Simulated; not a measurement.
We consider chalcopyrite CdSiAs2 (structure not from a measured cell), described by PBEsol+SOC (PAW).

Run with plane-wave cutoff 520 eV, 8×8×8 k mesh, Fermi–Dirac smearing 0.01 eV, PAW data made under PBE.

Cell (relaxed with PBEsol):

Space group I-42d (No. 122); a = b = 5.8764 Å, c = 10.9592 Å, α = β = γ = 90.00°

| atom | site | symmetry | x | y | z |
|---|---|---|---|---|---|
| Cd | 4a | -4.. | 0.0000 | 0.0000 | 0.0000 |
| Si | 4b | -4.. | 0.0000 | 0.0000 | 0.5000 |
| As | 8d | .2. | 0.2872 | 0.2500 | 0.1250 |
(The calculation used a cell of 8 atoms; values per cell refer to that cell.)

Q: Give the computed band gap.

A: 
band gap: 0.56 eV (direct)

Measured, for comparison: band gap 1.55 eV (temperature not stated, not corrected to a static lattice, direct, our sources range from 1.55 to 1.60; as tabulated in Rashkeev et al. (1999), arXiv:cond-mat/9809378). Computed (rounded) less measured: band gap -0.99 eV (-0.99 eV to -1.04 eV over the range).

Static lattice: no zero-point or thermal effects.
